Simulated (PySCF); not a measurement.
**SiS: from the state search to spectroscopic constants**

Aim: find the lowest electronic state of SiS, scan its bond at several levels of theory, and get bond length, wavenumber and dissociation energy from each curve.

Method: Si def2-TZVPPD, S def2-TZVPPD, no relativity; program: PySCF 2.14.0.

### Step 1. Set-up

The job is set up so:

| Quantity | Value |
| --- | --- |
| atoms | Si, S |
| charge | 0 |
| basis | Si def2-TZVPPD, S def2-TZVPPD |
| Hamiltonian | no relativity |
| basis functions | 99 |
| electrons treated | 30 |
| masses in u | 27.9769, 31.9721 |
| levels | PBE0, PBE, r²SCAN, PBEsol, M06-2X, BP86, M06-L, revPBE, ωB97X-V, HF, MP2, SCS-MP2, CCSD, CCSD(T) |
| grid | 80 radial by 434 angular points |
| occupations | held fixed by the projection of orbital angular momentum |
| dissociation limit | Si + S, each in its ground configuration |
| starting distance in angstrom | 2.100 |
| values of 2S to try | 0, 2, 4 |

On the command line:

```console
$ OMP_NUM_THREADS=2 python dia.py task.json out
```

Further steps of the session: PBE0 along the bond; Higher solutions at PBE0; PBE; r²SCAN; PBEsol (GGA); M06-2X; BP86; M06-L (meta-GGA); revPBE; ωB97X-V (range-separated hybrid); RHF; MP2 and coupled cluster.

What does the calculation give? Wanted: for each run, Re; ωe; De; μ.

As calculated:

Lowest PBE0 solution found, without spin–orbit coupling: ¹Σ⁺ (singlet), closed shell. State 2 has its PBE0 minimum 2.91 eV higher. State 3 has its PBE0 minimum 5.42 eV higher. The other levels ran on the lowest alone.

| level | Re (Å) | ωe (cm⁻¹) | De (eV) | μ (D) |
| --- | --- | --- | --- | --- |
| RHF | 1.911 | 817 | 3.92 | -2.16 |
| RHF-MP2 | 1.941 | 752 | 6.30 | n/a |
| RHF-SCS-MP2 | 1.940 | 755 | 6.19 | n/a |
| RHF-CCSD | 1.933 | 771 | 5.76 | n/a |
| RHF-CCSD(T) | 1.945 | 742 | 6.05 | n/a |
| PBE | 1.951 | 725 | 6.49 | -1.61 |
| PBEsol | 1.945 | 733 | 6.82 | -1.56 |
| revPBE | 1.956 | 720 | 6.23 | -1.61 |
| BP86 | 1.952 | 721 | 6.49 | -1.62 |
| r²SCAN | 1.937 | 752 | 6.31 | -1.58 |
| M06-L | 1.934 | 764 | 6.59 | -1.65 |
| PBE0 | 1.930 | 766 | 6.20 | -1.73 |
| M06-2X | 1.924 | 778 | 6.41 | -1.92 |
| ωB97X-V | 1.917 | 796 | 6.33 | -1.86 |
| measured | 1.929321 | 749.64 | n/a | n/a |

De is counted to Si + S in their ground configurations. A positive dipole means Si(−)S(+).

Measured values: Huber and Herzberg, Constants of Diatomic Molecules, 1979.

Differences from the measured constants:

```
      level  Re (mÅ)  ωe (%)
        RHF      -19    +9.0
    RHF-MP2      +12    +0.3
RHF-SCS-MP2      +11    +0.7
   RHF-CCSD       +4    +2.9
RHF-CCSD(T)      +16    -1.0
        PBE      +22    -3.3
     PBEsol      +16    -2.2
     revPBE      +27    -4.0
       BP86      +23    -3.8
     r²SCAN       +8    +0.3
      M06-L       +4    +1.9
       PBE0       +1    +2.1
     M06-2X       -5    +3.8
    ωB97X-V      -12    +6.2
```

What this shows: Against the measured constants, the bond length is nearest at PBE0 (+1 mÅ) and farthest at revPBE (+27 mÅ); the wavenumber is nearest at RHF-MP2 and r²SCAN (+0.3 %) and farthest at RHF (+9.0 %). Hartree–Fock makes the bond too short and too stiff against this reference, as it mostly does. PBE has the long and soft bond that GGAs tend to give. Of the levels with a De here, RHF gives the least (3.92 eV) and PBEsol the most (6.82 eV).

Correlated steps freeze 10 core orbitals. T1 is 0.022 near the minimum (highest on the curve 0.044), which may point to more than one leading configuration.

**Sources of the measured values.**

From Huber and Herzberg, Constants of Diatomic Molecules, 1979, for the gas: bond length Re 1.92932 Å; harmonic wavenumber ωe 749.64 cm⁻¹.
